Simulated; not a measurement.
**The cluster TaSi₃−: geometry, orbitals and charge**

What does the cluster TaSi₃− look like as a singlet, and where do its frontier electrons sit?

Program: an electronic-structure code, Gaussian basis. Level of theory: RKS PBE0-D4/def2-TZVPD. These are calculated values, not measurements.

Plan: a search for the lowest solution at PBE0-D4/def2-SVP; a single point at PBE0-D4/def2-TZVPD.

### Step 1. The geometry

The geometry is that of the singlet, from an earlier relaxation (PBE-D4/def2-SVPD). At that level it is the lowest of the isomers that a small search found.

4 atoms, charge -1, spin multiplicity 1.

Atoms are counted from 1 here; the program's logs count them from 0.

Bond lengths: Ta1–Si2 2.442 Å, Ta1–Si3 3.366 Å, Ta1–Si4 2.443 Å, Si2–Si3 2.355 Å, Si2–Si4 2.557 Å, Si3–Si4 2.354 Å. Angles: Si2–Ta1–Si3 44.4°, Si2–Ta1–Si4 63.1°, Si3–Ta1–Si4 44.4°, Ta1–Si2–Si3 89.1°, Ta1–Si2–Si4 58.4°, Si3–Si2–Si4 57.1°, Ta1–Si3–Si2 46.5°, Ta1–Si3–Si4 46.5°, Si2–Si3–Si4 65.8°, Ta1–Si4–Si2 58.4°, Ta1–Si4–Si3 89.1°, Si2–Si4–Si3 57.1°.

Ta takes a core potential in the def2 sets. No spin-orbit coupling is included. The ion is computed in the gas phase, without counter-ions or solvent.

Bonds by kind at the end (by distance):

| bond | count | shortest (Å) | longest (Å) |
| --- | --- | --- | --- |
| Si–Ta | 3 | 2.442 | 3.366 |
| Si–Si | 3 | 2.354 | 2.557 |

### Step 2. Searching for the lowest solution, PBE0-D4/def2-SVP

start.molden holds the orbitals of an earlier run on this state, given as this run's starting guess.

in.yaml reads:

```yaml
crystal:
  periodic: [false, false, false]
  atoms:
    - {symbol: Ta, position_ang: [-1.033016, -1.403283, -0.473504]}
    - {symbol: Si, position_ang: [-0.961199, 1.010522, -0.108650]}
    - {symbol: Si, position_ang: [1.356556, 0.967514, -0.522052]}
    - {symbol: Si, position_ang: [0.637659, -0.574763, 1.104216]}
basis:
  gaussian: {orbitals: def2-SVP, initial_orbitals: start.molden}
total_charge: -1
hamiltonian: {xc: pbe0, dispersion: d4}
output: {orbitals: {seedname: orbitals}}
```

The run is started by

```console
$ dft run in.yaml --threads 4 --pin off --events-out ev --progress --plain --max-ram 3916MiB
```

The log of the run:

```text
Functional definition: PBE0
  name "PBE0"
  cite "Adamo & Barone, J. Chem. Phys. 110, 6158 (1999) doi:10.1063/1.478522"
  cite "Perdew, Burke & Ernzerhof, Phys. Rev. Lett. 77, 3865 (1996) doi:10.1103/PhysRevLett.77.3865"
  parent pbe
  parameter a = 0.25
  parameter kappa = 0.804
  parameter beta = 0.06672455060314922
  exchange = (1 - a)*pbe_x(kappa = kappa, mu = beta*pi^2/3) + a*exact_x
  correlation = pbe_c(beta = beta)
815 factors; integrals over basis functions are off by at most 1.0e-3 eV
mean field evaluation 1: about -25162.8762 eV, gradient 3.4e1 eV
mean field evaluation 2: about -25163.0104 eV, gradient 6.4e-1 eV
mean field evaluation 4: about -25163.0464 eV, gradient 1.7e-1 eV
mean field evaluation 8: about -25163.0470 eV, gradient 3.2e-5 eV
mean field evaluation 16: about -25148.5682 eV, gradient 7.3e1 eV
mean field evaluation 32: about -25163.0470 eV, gradient 2.8e-3 eV
mean field -25163.04697232 eV, -924.7249201068 hartree, gradient 1.6e-5 eV, S^2 0.000000; 5 other end points of the search recorded, 0 dependent functions left out
reference -25163.04699567 eV, -924.7249209650 hartree; 28, 28 occupied and 58, 58 virtual orbitals, 815 factors
Total energy: -25163.29431551 eV, -924.7340098013 hartree
```

Wall time 3.6 s (4 threads of Arm Neoverse V2, shared host).

From the report: HOMO -0.36 eV, LUMO 1.19 eV.

### Step 3. Single point, PBE0-D4/def2-TZVPD

in.yaml: that of step 2 with these lines changed.

```diff
@@ -8,5 +8,6 @@
 basis:
-  gaussian: {orbitals: def2-SVP, initial_orbitals: start.molden}
+  gaussian: {orbitals: def2-TZVPD, initial_orbitals: start.molden}
 total_charge: -1
 hamiltonian: {xc: pbe0, dispersion: d4}
+scf: {omitted_lower_state_checks: [starts]}
 output: {orbitals: {seedname: orbitals}}
```

Launched as before.

The log of the run:

```text
Functional definition: PBE0
  name "PBE0"
  cite "Adamo & Barone, J. Chem. Phys. 110, 6158 (1999) doi:10.1063/1.478522"
  cite "Perdew, Burke & Ernzerhof, Phys. Rev. Lett. 77, 3865 (1996) doi:10.1103/PhysRevLett.77.3865"
  parent pbe
  parameter a = 0.25
  parameter kappa = 0.804
  parameter beta = 0.06672455060314922
  exchange = (1 - a)*pbe_x(kappa = kappa, mu = beta*pi^2/3) + a*exact_x
  correlation = pbe_c(beta = beta)
these checks for a lower state are left out or cut short: starts
1323 factors; their error is unknown
mean field evaluation 1: about -25169.7235 eV, gradient 1.1e2 eV
mean field evaluation 2: about -25171.4069 eV, gradient 2.6e0 eV
mean field evaluation 4: about -25171.4929 eV, gradient 1.4e-1 eV
mean field evaluation 8: about -25171.4931 eV, gradient 9.8e-6 eV
mean field -25171.49307187 eV, -925.0353085404 hartree, gradient 9.8e-6 eV, S^2 0.000000; 0 other end points of the search recorded, 0 dependent functions left out
reference -25171.49309835 eV, -925.0353095136 hartree; 28, 28 occupied and 144, 144 virtual orbitals, 1323 factors
Total energy: -25171.74041819 eV, -925.0443983499 hartree
Checks for a lower state left out: starts
```

It took 3.8 s on 4 threads of Arm Neoverse V2, shared host.

From the report: HOMO -0.50 eV, LUMO 1.06 eV.

Mulliken charges, from this run's orbitals:

| atom | value (e) |
| --- | --- |
| Ta1 | -0.23 |
| Si2 | -0.32 |
| Si3 | -0.14 |
| Si4 | -0.32 |

Largest Mayer bond orders: Ta1–Si2 1.70; Ta1–Si4 1.70; Si3–Si4 0.96; Si2–Si3 0.95; Ta1–Si3 0.63; Si2–Si4 0.54.

Orbitals, density, ELF and potential are computed afterwards from the orbital file.

Frontier orbitals at PBE0-D4/def2-TZVPD, with the share of their density that lies nearest to each atom:

| orbital | energy (eV) | lies on |
| --- | --- | --- |
| HOMO | -0.50 | Ta1 77 %; Si3 10 %; Si2, Si4 about 6 % each |
| LUMO | 1.06 | Ta1 52 %; Si3 34 %; Si2, Si4 about 7 % each |

ELF in a plane through or near 2 of the atoms.

Ten even steps from ' ' (0.00) to '@' (0.95):
```
                                                        
                        ........                        
                    ..::::::--::::..                    
                  ..::----======--::..                  
            ......--====++++****++==--..    ..::::::....
      ..::------==++++********####**--..  ..--==++++==::
  ..::++****##############**##%%##**::    ..--++++**++==
  ::++%%%%@@@@%%####%%%%########**==------------==++++++
..==##@@@@@@%%==..::==####****++==++######**::::::==++++
::++%%@@@@@@++::%%**..--**++--..::####--%%##..    ::====
::++%%@@@@@@++::%%**..==**++--..::####--####..    ::====
..==##@@@@@@%%==..::==####****++==++######**::::::==++++
  ::++%%%%@@@@%%####%%%%##**####**==------------==++++++
  ..::++****##############**##%%##**::    ..--++++**++==
      ..::------==++++********####**--..  ..--==++++==::
            ......--====++++****++==--..    ..::::::....
                  ..::----======--::..                  
                    ..::::::--::::..                    
                        ........                        
                                                        
```
The map spans 8.6 Å across and 7.8 Å up, centred on the molecule. Atoms in the plane (x, y in Å): Ta1 (1.7, 0.0), Si3 (-1.6, 0.0).

log10 of the density (e/Å³) in the same plane.

Values, 10 rows by 14 columns:
```
-3.2 -3.3 -3.4 -3.4 -3.3 -2.9 -2.8 -2.7 -2.8 -3.0 -3.3 -3.4 -3.3 -3.1
-3.0 -3.0 -3.1 -2.8 -2.4 -2.1 -1.9 -1.8 -1.9 -2.2 -2.5 -2.7 -2.8 -2.8
-2.8 -2.8 -2.4 -2.1 -1.8 -1.4 -1.2 -1.1 -1.2 -1.5 -1.9 -2.0 -2.2 -2.5
-2.8 -2.3 -1.6 -1.2 -0.9 -0.7 -0.6 -0.6 -0.6 -0.8 -1.1 -1.2 -1.6 -2.0
-2.5 -1.9 -1.0 -0.5 -0.2 -0.3 -0.5 -0.5 -0.2  0.3  0.3 -0.6 -1.3 -1.8
-2.4 -1.7 -0.9 -0.3  1.3  0.0 -0.5 -0.6 -0.1  0.7  0.6 -0.3 -1.2 -1.8
-2.6 -2.0 -1.2 -0.8 -0.5 -0.5 -0.5 -0.5 -0.4 -0.2 -0.3 -0.8 -1.3 -1.9
-2.9 -2.6 -2.0 -1.6 -1.3 -1.0 -0.8 -0.8 -0.9 -1.2 -1.5 -1.7 -1.9 -2.3
-3.0 -3.0 -2.8 -2.5 -2.2 -1.8 -1.6 -1.5 -1.6 -1.9 -2.3 -2.4 -2.6 -2.7
-3.1 -3.1 -3.2 -3.2 -2.9 -2.5 -2.3 -2.3 -2.4 -2.6 -2.9 -3.1 -3.1 -2.9
```
The map spans 8.6 Å across and 7.8 Å up, centred on the molecule. Atoms in the plane (x, y in Å): Ta1 (1.7, 0.0), Si3 (-1.6, 0.0).

On the surface of density 0.002 e/bohr³ the electrostatic potential runs from -4.47 V near Si4 to -2.46 V near Ta1.

### Step 4. Summary of results

```
                                          quantity                        value
                                       point group                           Cs
                      near neighbours of the metal  Si 2.44, Si 3.37, Si 2.44 Å
                  HOMO, LUMO at PBE0-D4/def2-TZVPD               -0.50, 1.06 eV
charge on the metal (Mulliken, PBE0-D4/def2-TZVPD)                      -0.23 e
```

In words: The metal has 3 near neighbours by the distance rule, from 2.44 to 3.37 Å. No usable vibrations, so a minimum isn't proven. The HOMO lies nearest to Ta1 77 %; Si3 10 % and the LUMO to Ta1 52 %; Si3 34 %. Whether this spin is the lowest isn't tested here.
